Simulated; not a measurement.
# C3H3N (singlet): wB97M-V, B2PLYP, RKS PBE0, RPA-PBE over a series of basis sets

Aim: see how these functionals change with the basis for C3H3N (singlet), beside the wave-function levels in the same sets.

Method: all electrons in the functionals, frozen cores in the correlation of double hybrids and RPA; program: unnamed code, Gaussian basis.

Plan: wB97M-V, B2PLYP, RKS PBE0, RPA-PBE, at STO-3G; 6-31G; 6-31G*; cc-pVDZ; cc-pVTZ; cc-pVQZ.

17 further runs of the same task are left out: 17 set aside as unsound or not needed.

## 1. The system

The geometry is an MP2(full)/6-31G* stationary point (not a proven minimum).

7 atoms, charge 0, spin multiplicity 1.

Atoms are counted from 1 here; the program's logs count them from 0.

Bond lengths: C1–C2 1.341 Å, C1–H4 1.084 Å, C1–H5 1.084 Å, C2–C3 1.432 Å, C2–H6 1.086 Å, C3–N7 1.182 Å. Angles: C2–C1–H4 121.7°, C2–C1–H5 120.6°, H4–C1–H5 117.7°, C1–C2–C3 122.1°, C1–C2–H6 121.3°, C3–C2–H6 116.6°, C2–C3–N7 179.2°.

No dispersion term is added; wB97M-V holds VV10 nonlocal correlation.

## 2. wB97M-V, STO-3G

The input, in.yaml:

```yaml
crystal:
  periodic: [false, false, false]
  atoms:
    - {symbol: C, position_ang: [-0.147960, -1.728074, 0.000000]}
    - {symbol: C, position_ang: [0.598591, -0.614410, 0.000000]}
    - {symbol: C, position_ang: [0.013634, 0.692804, 0.000000]}
    - {symbol: H, position_ang: [-1.231569, -1.687618, 0.000000]}
    - {symbol: H, position_ang: [0.319607, -2.705854, 0.000000]}
    - {symbol: H, position_ang: [1.683497, -0.661556, 0.000000]}
    - {symbol: N, position_ang: [-0.453625, 1.778362, 0.000000]}
basis:
  gaussian: {orbitals: STO-3G}
magnetization: {spin_polarized: true, initial_magnetization: 0}
hamiltonian: {xc: {name: wB97M-V}}
output: {orbitals: {seedname: orbitals}}
```

Run with:

```bash
$ dft run in.yaml --threads 1 --pin off --events-out ev --progress --plain --max-ram 4096MiB --backend cpu
```

The log of the run, cut to the lines that bear on the results:

```text
Functional definition: wB97M-V
  name "wB97M-V"
  cite "Mardirossian & Head-Gordon, J. Chem. Phys. 144, 214110 (2016) doi:10.1063/1.4952647"
  cite "Becke, J. Chem. Phys. 107, 8554 (1997) doi:10.1063/1.475007"
  cite "Vydrov & Van Voorhis, J. Chem. Phys. 133, 244103 (2010) doi:10.1063/1.3521275"
  # Of w^i u^j: cxij and so on, Table III.
[...]
  gx(w, u) = 1 - cx + cx01*u + cx10*w
  gss(w, u) = css00 + css04*u^4 + css10*w + css20*w^2 + css43*w^4*u^3
  gos(w, u) = cos00 + cos10*w + (cos20 + cos21*u)*w^2 + (cos60 + cos61*u)*w^6
[...]
      + integral(e_c_pw_mod_opposite_spin*gos(b97_w_opposite, b97_u_opposite)) + vv10(b, c)
316 factors; integrals over basis functions are off by at most 3.5e-5 eV
115 factors; integrals over basis functions are off by at most 1.8e-6 eV
[...]
mean field -4589.36805830 eV, -168.6561653570 hartree, gradient 5.5e-5 eV, S^2 0.000000; 0 other end points of the search recorded, 0 dependent functions left out
reference -4589.36807872 eV, -168.6561661074 hartree; 14, 14 occupied and 9, 9 virtual orbitals, 316 factors
Total energy: -4589.36807872 eV, -168.6561661074 hartree
```

Wall time 2.7 s (1 thread of AMD EPYC 7R13, shared host).

From the report: ⟨S²⟩ of the determinant 0.000 (pure singlet: 0.00).

## 3. wB97M-V, 6-31G

in.yaml: that of step 2 with these lines changed.

```diff
@@ -11,3 +11,3 @@
 basis:
-  gaussian: {orbitals: STO-3G}
+  gaussian: {orbitals: 6-31G}
 magnetization: {spin_polarized: true, initial_magnetization: 0}
```

Launched as before.

The log of the run, cut to the lines that bear on the results:

```text
Functional definition: wB97M-V
  name "wB97M-V"
  cite "Mardirossian & Head-Gordon, J. Chem. Phys. 144, 214110 (2016) doi:10.1063/1.4952647"
  cite "Becke, J. Chem. Phys. 107, 8554 (1997) doi:10.1063/1.475007"
  cite "Vydrov & Van Voorhis, J. Chem. Phys. 133, 244103 (2010) doi:10.1063/1.3521275"
  # Of w^i u^j: cxij and so on, Table III.
[...]
  gx(w, u) = 1 - cx + cx01*u + cx10*w
  gss(w, u) = css00 + css04*u^4 + css10*w + css20*w^2 + css43*w^4*u^3
  gos(w, u) = cos00 + cos10*w + (cos20 + cos21*u)*w^2 + (cos60 + cos61*u)*w^6
[...]
      + integral(e_c_pw_mod_opposite_spin*gos(b97_w_opposite, b97_u_opposite)) + vv10(b, c)
609 factors; integrals over basis functions are off by at most 2.6e-4 eV
194 factors; integrals over basis functions are off by at most 4.0e-6 eV
[...]
mean field -4645.34081864 eV, -170.7131263598 hartree, gradient 8.0e-5 eV, S^2 0.000000; 0 other end points of the search recorded, 0 dependent functions left out
reference -4645.34084208 eV, -170.7131272213 hartree; 14, 14 occupied and 28, 28 virtual orbitals, 609 factors
Total energy: -4645.34084208 eV, -170.7131272213 hartree
```

Wall time 4.4 s (1 thread of AMD EPYC 7R13, shared host).

From the report: ⟨S²⟩ of the determinant 0.000 (pure singlet: 0.00).

## 4. wB97M-V, 6-31G*

in.yaml: that of step 3 with these lines changed.

```diff
@@ -11,3 +11,3 @@
 basis:
-  gaussian: {orbitals: 6-31G}
+  gaussian: {orbitals: "6-31G*"}
 magnetization: {spin_polarized: true, initial_magnetization: 0}
```

Same command.

The log of the run, cut to the lines that bear on the results:

```text
Functional definition: wB97M-V
  name "wB97M-V"
  cite "Mardirossian & Head-Gordon, J. Chem. Phys. 144, 214110 (2016) doi:10.1063/1.4952647"
  cite "Becke, J. Chem. Phys. 107, 8554 (1997) doi:10.1063/1.475007"
  cite "Vydrov & Van Voorhis, J. Chem. Phys. 133, 244103 (2010) doi:10.1063/1.3521275"
  # Of w^i u^j: cxij and so on, Table III.
[...]
  gx(w, u) = 1 - cx + cx01*u + cx10*w
  gss(w, u) = css00 + css04*u^4 + css10*w + css20*w^2 + css43*w^4*u^3
  gos(w, u) = cos00 + cos10*w + (cos20 + cos21*u)*w^2 + (cos60 + cos61*u)*w^6
[...]
      + integral(e_c_pw_mod_opposite_spin*gos(b97_w_opposite, b97_u_opposite)) + vv10(b, c)
664 factors; integrals over basis functions are off by at most 8.8e-4 eV
159 factors; integrals over basis functions are off by at most 9.1e-6 eV
[...]
mean field -4646.59751060 eV, -170.7593089375 hartree, gradient 3.1e-5 eV, S^2 0.000000; 0 other end points of the search recorded, 0 dependent functions left out
reference -4646.59753412 eV, -170.7593098021 hartree; 14, 14 occupied and 52, 52 virtual orbitals, 664 factors
Total energy: -4646.59753412 eV, -170.7593098021 hartree
```

Wall time 5.5 s (1 thread of AMD EPYC 7R13, shared host).

From the report: ⟨S²⟩ of the determinant 0.000 (pure singlet: 0.00).

## 5. wB97M-V, cc-pVDZ

in.yaml: that of step 4 with these lines changed.

```diff
@@ -11,3 +11,3 @@
 basis:
-  gaussian: {orbitals: "6-31G*"}
+  gaussian: {orbitals: cc-pVDZ}
 magnetization: {spin_polarized: true, initial_magnetization: 0}
```

Launched as before.

The log of the run, cut to the lines that bear on the results:

```text
Functional definition: wB97M-V
  name "wB97M-V"
  cite "Mardirossian & Head-Gordon, J. Chem. Phys. 144, 214110 (2016) doi:10.1063/1.4952647"
  cite "Becke, J. Chem. Phys. 107, 8554 (1997) doi:10.1063/1.475007"
  cite "Vydrov & Van Voorhis, J. Chem. Phys. 133, 244103 (2010) doi:10.1063/1.3521275"
  # Of w^i u^j: cxij and so on, Table III.
[...]
  gx(w, u) = 1 - cx + cx01*u + cx10*w
  gss(w, u) = css00 + css04*u^4 + css10*w + css20*w^2 + css43*w^4*u^3
  gos(w, u) = cos00 + cos10*w + (cos20 + cos21*u)*w^2 + (cos60 + cos61*u)*w^6
[...]
      + integral(e_c_pw_mod_opposite_spin*gos(b97_w_opposite, b97_u_opposite)) + vv10(b, c)
663 factors; integrals over basis functions are off by at most 1.1e-3 eV
207 factors; integrals over basis functions are off by at most 6.2e-6 eV
[...]
mean field -4646.94342514 eV, -170.7720210625 hartree, gradient 5.8e-5 eV, S^2 0.000000; 0 other end points of the search recorded, 0 dependent functions left out
reference -4646.94345434 eV, -170.7720221354 hartree; 14, 14 occupied and 57, 57 virtual orbitals, 663 factors
Total energy: -4646.94345434 eV, -170.7720221354 hartree
```

Run time: 6 s. Hardware: 1 thread of AMD EPYC 7R13, shared host.

From the report: ⟨S²⟩ of the determinant 0.000 (pure singlet: 0.00).

## 6. wB97M-V, cc-pVTZ

in.yaml: that of step 5 with these lines changed.

```diff
@@ -11,5 +11,5 @@
 basis:
-  gaussian: {orbitals: cc-pVDZ}
+  gaussian: {orbitals: cc-pVTZ}
 magnetization: {spin_polarized: true, initial_magnetization: 0}
 hamiltonian: {xc: {name: wB97M-V}}
-output: {orbitals: {seedname: orbitals}}
+output: {forces: true, orbitals: {seedname: orbitals}}
```

Run with:

```bash
$ dft run in.yaml --threads 2 --pin off --events-out ev --progress --plain --max-ram 24576MiB --backend cuda --devices 0, --max-vram 18GiB
```

The log of the run, cut to the lines that bear on the results:

```text
Functional definition: wB97M-V
  name "wB97M-V"
  cite "Mardirossian & Head-Gordon, J. Chem. Phys. 144, 214110 (2016) doi:10.1063/1.4952647"
  cite "Becke, J. Chem. Phys. 107, 8554 (1997) doi:10.1063/1.475007"
  cite "Vydrov & Van Voorhis, J. Chem. Phys. 133, 244103 (2010) doi:10.1063/1.3521275"
  # Of w^i u^j: cxij and so on, Table III.
[...]
  gx(w, u) = 1 - cx + cx01*u + cx10*w
  gss(w, u) = css00 + css04*u^4 + css10*w + css20*w^2 + css43*w^4*u^3
  gos(w, u) = cos00 + cos10*w + (cos20 + cos21*u)*w^2 + (cos60 + cos61*u)*w^6
[...]
      + integral(e_c_pw_mod_opposite_spin*gos(b97_w_opposite, b97_u_opposite)) + vv10(b, c)
847 factors; their error is unknown
207 factors; integrals over basis functions are off by at most 1.6e-5 eV
[...]
mean field -4648.31872636 eV, -170.8225624502 hartree, gradient 6.3e-5 eV, S^2 0.000000; 0 other end points of the search recorded, 0 dependent functions left out
[...]
reference -4648.31876141 eV, -170.8225637382 hartree; 14, 14 occupied and 148, 148 virtual orbitals, 847 factors
Total energy: -4648.31876141 eV, -170.8225637382 hartree
Atom 0 at    -0.147960    -1.728074     0.000000 Å, force     0.350940     0.534855     0.000000 eV/Å
Atom 1 at     0.598591    -0.614410     0.000000 Å, force    -0.303957    -0.766985     0.000000 eV/Å
Atom 2 at     0.013634     0.692804     0.000000 Å, force    -1.434496     3.365586     0.000000 eV/Å
Atom 3 at    -1.231569    -1.687618     0.000000 Å, force     0.154492     0.038287     0.000000 eV/Å
Atom 4 at     0.319607    -2.705854     0.000000 Å, force    -0.032300     0.147497    -0.000000 eV/Å
Atom 5 at     1.683497    -0.661556     0.000000 Å, force    -0.179621     0.041315    -0.000000 eV/Å
Atom 6 at    -0.453625     1.778362     0.000000 Å, force     1.444942    -3.360556    -0.000000 eV/Å
Dipole moment:     0.251531    -0.794302     0.000000 e Å
```

Wall time 12 s (1 × H100 (card shared with other runs) with 2 threads of AMD EPYC 7R13, shared host); peak host memory 0.88 GiB.

From the report: ⟨S²⟩ of the determinant 0.000 (pure singlet: 0.00).

## 7. wB97M-V, cc-pVQZ

in.yaml: that of step 6 with these lines changed.

```diff
@@ -11,5 +11,5 @@
 basis:
-  gaussian: {orbitals: cc-pVTZ}
+  gaussian: {orbitals: cc-pVQZ}
 magnetization: {spin_polarized: true, initial_magnetization: 0}
 hamiltonian: {xc: {name: wB97M-V}}
-output: {forces: true, orbitals: {seedname: orbitals}}
+output: {orbitals: {seedname: orbitals}}
```

Launched as before.

The log of the run, cut to the lines that bear on the results:

```text
Functional definition: wB97M-V
  name "wB97M-V"
  cite "Mardirossian & Head-Gordon, J. Chem. Phys. 144, 214110 (2016) doi:10.1063/1.4952647"
  cite "Becke, J. Chem. Phys. 107, 8554 (1997) doi:10.1063/1.475007"
  cite "Vydrov & Van Voorhis, J. Chem. Phys. 133, 244103 (2010) doi:10.1063/1.3521275"
  # Of w^i u^j: cxij and so on, Table III.
[...]
  gx(w, u) = 1 - cx + cx01*u + cx10*w
  gss(w, u) = css00 + css04*u^4 + css10*w + css20*w^2 + css43*w^4*u^3
  gos(w, u) = cos00 + cos10*w + (cos20 + cos21*u)*w^2 + (cos60 + cos61*u)*w^6
[...]
      + integral(e_c_pw_mod_opposite_spin*gos(b97_w_opposite, b97_u_opposite)) + vv10(b, c)
891 factors; their error is unknown
234 factors; integrals over basis functions are off by at most 1.1e-5 eV
[...]
mean field -4648.66458649 eV, -170.8352725754 hartree, gradient 5.8e-5 eV, S^2 0.000000; 0 other end points of the search recorded, 0 dependent functions left out
reference -4648.66462744 eV, -170.8352740802 hartree; 14, 14 occupied and 296, 296 virtual orbitals, 891 factors
Total energy: -4648.66462744 eV, -170.8352740802 hartree
```

It took 5.5 s on 1 × H100 (card shared with other runs) with 2 threads of AMD EPYC 7R13, shared host; peak host memory 0.99 GiB.

From the report: ⟨S²⟩ of the determinant 0.000 (pure singlet: 0.00).

## 8. B2PLYP, STO-3G

in.yaml: that of step 7 with these lines changed.

```diff
@@ -11,5 +11,5 @@
 basis:
-  gaussian: {orbitals: cc-pVQZ}
+  gaussian: {orbitals: STO-3G}
 magnetization: {spin_polarized: true, initial_magnetization: 0}
-hamiltonian: {xc: {name: wB97M-V}}
-output: {orbitals: {seedname: orbitals}}
+hamiltonian: {xc: {name: B2PLYP}}
+correlation: {electrons: outside_noble_gas}
```

Run with:

```bash
$ dft run in.yaml --threads 1 --pin off --events-out ev --progress --plain --max-ram 4096MiB --backend cpu
```

The log of the run, cut to the lines that bear on the results:

```text
Functional definition: B2PLYP
  name "B2PLYP"
  cite "Grimme, J. Chem. Phys. 124, 034108 (2006) doi:10.1063/1.2148954"
  cite "Becke, Phys. Rev. A 38, 3098 (1988) doi:10.1103/PhysRevA.38.3098"
  cite "Lee, Yang & Parr, Phys. Rev. B 37, 785 (1988) doi:10.1103/PhysRevB.37.785"
[...]
316 factors; integrals over basis functions are off by at most 3.5e-5 eV
[...]
mean field -4580.04599300 eV, -168.3135857759 hartree, gradient 4.5e-6 eV, S^2 0.000000; 2 other end points of the search recorded, 0 dependent functions left out
4 core orbitals not correlated: weight in the atoms' cores, before any rotation towards them, 1.000 or more for the frozen orbitals, at most 0.000 for the correlated occupied ones
reference -4580.04608763 eV, -168.3135892536 hartree; 10, 10 occupied and 9, 9 virtual orbitals, 316 factors
second order -9.73653901 eV of doubles, -0.00000000 eV of singles
Total energy: -4582.67495316 eV, -168.4101982801 hartree
```

It took 1.1 s on 1 thread of AMD EPYC 7R13, shared host.

From the report: ⟨S²⟩ of the determinant 0.000 (pure singlet: 0.00).

## 9. B2PLYP, 6-31G

in.yaml: that of step 8 with these lines changed.

```diff
@@ -11,3 +11,3 @@
 basis:
-  gaussian: {orbitals: STO-3G}
+  gaussian: {orbitals: 6-31G}
 magnetization: {spin_polarized: true, initial_magnetization: 0}
```

Same command.

The log of the run, cut to the lines that bear on the results:

```text
Functional definition: B2PLYP
  name "B2PLYP"
  cite "Grimme, J. Chem. Phys. 124, 034108 (2006) doi:10.1063/1.2148954"
  cite "Becke, Phys. Rev. A 38, 3098 (1988) doi:10.1103/PhysRevA.38.3098"
  cite "Lee, Yang & Parr, Phys. Rev. B 37, 785 (1988) doi:10.1103/PhysRevB.37.785"
[...]
609 factors; integrals over basis functions are off by at most 2.6e-4 eV
[...]
mean field -4637.16876763 eV, -170.4128090244 hartree, gradient 1.0e-6 eV, S^2 0.000000; 2 other end points of the search recorded, 0 dependent functions left out
4 core orbitals not correlated: weight in the atoms' cores, before any rotation towards them, 1.000 or more for the frozen orbitals, at most 0.000 for the correlated occupied ones
reference -4637.16887565 eV, -170.4128129941 hartree; 10, 10 occupied and 28, 28 virtual orbitals, 609 factors
second order -13.57104959 eV of doubles, -0.00000000 eV of singles
Total energy: -4640.83305904 eV, -170.5474692499 hartree
```

Wall time 2 s (1 thread of AMD EPYC 7R13, shared host).

From the report: ⟨S²⟩ of the determinant 0.000 (pure singlet: 0.00).

## 10. B2PLYP, 6-31G*

in.yaml: that of step 9 with these lines changed.

```diff
@@ -11,3 +11,3 @@
 basis:
-  gaussian: {orbitals: 6-31G}
+  gaussian: {orbitals: "6-31G*"}
 magnetization: {spin_polarized: true, initial_magnetization: 0}
```

Launched as before.

The log of the run, cut to the lines that bear on the results:

```text
Functional definition: B2PLYP
  name "B2PLYP"
  cite "Grimme, J. Chem. Phys. 124, 034108 (2006) doi:10.1063/1.2148954"
  cite "Becke, Phys. Rev. A 38, 3098 (1988) doi:10.1103/PhysRevA.38.3098"
  cite "Lee, Yang & Parr, Phys. Rev. B 37, 785 (1988) doi:10.1103/PhysRevB.37.785"
[...]
664 factors; integrals over basis functions are off by at most 8.8e-4 eV
[...]
mean field -4638.68108770 eV, -170.4683857621 hartree, gradient 2.7e-6 eV, S^2 0.000000; 2 other end points of the search recorded, 0 dependent functions left out
4 core orbitals not correlated: weight in the atoms' cores, before any rotation towards them, 1.000 or more for the frozen orbitals, at most 0.000 for the correlated occupied ones
reference -4638.68119707 eV, -170.4683897814 hartree; 10, 10 occupied and 52, 52 virtual orbitals, 664 factors
second order -18.33186893 eV of doubles, -0.00000000 eV of singles
Total energy: -4643.63080169 eV, -170.6502843959 hartree
```

Wall time 2.4 s (1 thread of AMD EPYC 7R13, shared host).

From the report: ⟨S²⟩ of the determinant 0.000 (pure singlet: 0.00).

## 11. B2PLYP, cc-pVDZ

in.yaml: that of step 10 with these lines changed.

```diff
@@ -11,3 +11,3 @@
 basis:
-  gaussian: {orbitals: "6-31G*"}
+  gaussian: {orbitals: cc-pVDZ}
 magnetization: {spin_polarized: true, initial_magnetization: 0}
```

The command is unchanged.

The log of the run, cut to the lines that bear on the results:

```text
Functional definition: B2PLYP
  name "B2PLYP"
  cite "Grimme, J. Chem. Phys. 124, 034108 (2006) doi:10.1063/1.2148954"
  cite "Becke, Phys. Rev. A 38, 3098 (1988) doi:10.1103/PhysRevA.38.3098"
  cite "Lee, Yang & Parr, Phys. Rev. B 37, 785 (1988) doi:10.1103/PhysRevB.37.785"
[...]
663 factors; integrals over basis functions are off by at most 1.1e-3 eV
[...]
mean field -4639.03328789 eV, -170.4813288803 hartree, gradient 3.5e-6 eV, S^2 0.000000; 2 other end points of the search recorded, 0 dependent functions left out
4 core orbitals not correlated: weight in the atoms' cores, before any rotation towards them, 1.000 or more for the frozen orbitals, at most 0.000 for the correlated occupied ones
reference -4639.03341369 eV, -170.4813335035 hartree; 10, 10 occupied and 57, 57 virtual orbitals, 663 factors
second order -18.66402698 eV of doubles, -0.00000000 eV of singles
Total energy: -4644.07270098 eV, -170.6665238954 hartree
```

Run time: 3 s. Hardware: 1 thread of AMD EPYC 7R13, shared host.

From the report: ⟨S²⟩ of the determinant 0.000 (pure singlet: 0.00).

## 12. B2PLYP, cc-pVTZ

in.yaml: that of step 11 with these lines changed.

```diff
@@ -11,3 +11,3 @@
 basis:
-  gaussian: {orbitals: cc-pVDZ}
+  gaussian: {orbitals: cc-pVTZ}
 magnetization: {spin_polarized: true, initial_magnetization: 0}
```

Run with:

```bash
$ dft run in.yaml --threads 2 --pin off --events-out ev --progress --plain --max-ram 24576MiB --backend cuda --devices 0, --max-vram 18GiB
```

The log of the run, cut to the lines that bear on the results:

```text
Functional definition: B2PLYP
  name "B2PLYP"
  cite "Grimme, J. Chem. Phys. 124, 034108 (2006) doi:10.1063/1.2148954"
  cite "Becke, Phys. Rev. A 38, 3098 (1988) doi:10.1103/PhysRevA.38.3098"
  cite "Lee, Yang & Parr, Phys. Rev. B 37, 785 (1988) doi:10.1103/PhysRevB.37.785"
[...]
936 factors; integrals over basis functions are off by at most 1.1e-3 eV
[...]
mean field -4640.34014887 eV, -170.5293551354 hartree, gradient 6.0e-6 eV, S^2 0.000000; 2 other end points of the search recorded, 0 dependent functions left out
4 core orbitals not correlated: weight in the atoms' cores, before any rotation towards them, 1.000 or more for the frozen orbitals, at most 0.000 for the correlated occupied ones
reference -4640.34027772 eV, -170.5293598704 hartree; 10, 10 occupied and 148, 148 virtual orbitals, 936 factors
second order -22.31350300 eV of doubles, -0.00000000 eV of singles
Total energy: -4646.36492353 eV, -170.7507615203 hartree
```

It took 10 s on 1 × H100 (card shared with other runs) with 2 threads of AMD EPYC 7R13, shared host; peak host memory 0.86 GiB.

From the report: ⟨S²⟩ of the determinant 0.000 (pure singlet: 0.00).

## 13. B2PLYP, cc-pVQZ

in.yaml: that of step 12 with these lines changed.

```diff
@@ -11,3 +11,3 @@
 basis:
-  gaussian: {orbitals: cc-pVTZ}
+  gaussian: {orbitals: cc-pVQZ}
 magnetization: {spin_polarized: true, initial_magnetization: 0}
```

Launched as before.

The log of the run, cut to the lines that bear on the results:

```text
Functional definition: B2PLYP
  name "B2PLYP"
  cite "Grimme, J. Chem. Phys. 124, 034108 (2006) doi:10.1063/1.2148954"
  cite "Becke, Phys. Rev. A 38, 3098 (1988) doi:10.1103/PhysRevA.38.3098"
  cite "Lee, Yang & Parr, Phys. Rev. B 37, 785 (1988) doi:10.1103/PhysRevB.37.785"
[...]
1825 factors; integrals over basis functions are off by at most 9.2e-4 eV
[...]
mean field -4640.65623416 eV, -170.5409710556 hartree, gradient 6.4e-6 eV, S^2 0.000000; 2 other end points of the search recorded, 0 dependent functions left out
4 core orbitals not correlated: weight in the atoms' cores, before any rotation towards them, 1.000 or more for the frozen orbitals, at most 0.000 for the correlated occupied ones
reference -4640.65637232 eV, -170.5409761330 hartree; 10, 10 occupied and 296, 296 virtual orbitals, 1825 factors
second order -23.54015533 eV of doubles, -0.00000000 eV of singles
Total energy: -4647.01221426 eV, -170.7745490161 hartree
```

Run time: 7.5 s. Hardware: 1 × H100 (card shared with other runs) with 2 threads of AMD EPYC 7R13, shared host; peak host memory 1.5 GiB.

From the report: ⟨S²⟩ of the determinant 0.000 (pure singlet: 0.00).

## 14. RKS PBE0, STO-3G

in.yaml: that of step 13 with these lines changed.

```diff
@@ -11,5 +11,3 @@
 basis:
-  gaussian: {orbitals: cc-pVQZ}
-magnetization: {spin_polarized: true, initial_magnetization: 0}
-hamiltonian: {xc: {name: B2PLYP}}
-correlation: {electrons: outside_noble_gas}
+  gaussian: {orbitals: STO-3G}
+hamiltonian: {xc: {name: PBE0}}
```

Run with:

```bash
$ dft run in.yaml --threads 1 --pin off --events-out ev --progress --plain --max-ram 4096MiB --backend cpu
```

The log of the run:

```text
Functional definition: PBE0
  name "PBE0"
  cite "Adamo & Barone, J. Chem. Phys. 110, 6158 (1999) doi:10.1063/1.478522"
  cite "Perdew, Burke & Ernzerhof, Phys. Rev. Lett. 77, 3865 (1996) doi:10.1103/PhysRevLett.77.3865"
  parent pbe
  parameter a = 0.25
  parameter kappa = 0.804
  parameter beta = 0.06672455060314922
  exchange = (1 - a)*pbe_x(kappa = kappa, mu = beta*pi^2/3) + a*exact_x
  correlation = pbe_c(beta = beta)
316 factors; integrals over basis functions are off by at most 3.5e-5 eV
mean field evaluation 1: about -4582.3669 eV, gradient 3.0e1 eV
mean field evaluation 2: about -4572.2976 eV, gradient 6.8e1 eV
mean field evaluation 4: about -4584.7379 eV, gradient 6.6e-1 eV
mean field evaluation 8: about -4584.6529 eV, gradient 1.0e-2 eV
mean field -4584.65287644 eV, -168.4828856197 hartree, gradient 1.2e-5 eV, S^2 0.000000; 0 other end points of the search recorded, 0 dependent functions left out
reference -4584.65288942 eV, -168.4828860967 hartree; 14, 14 occupied and 9, 9 virtual orbitals, 316 factors
Total energy: -4584.65288942 eV, -168.4828860967 hartree
```

Wall time 0.46 s (1 thread of AMD EPYC 7R13, shared host).

[end of part 1 of 2]
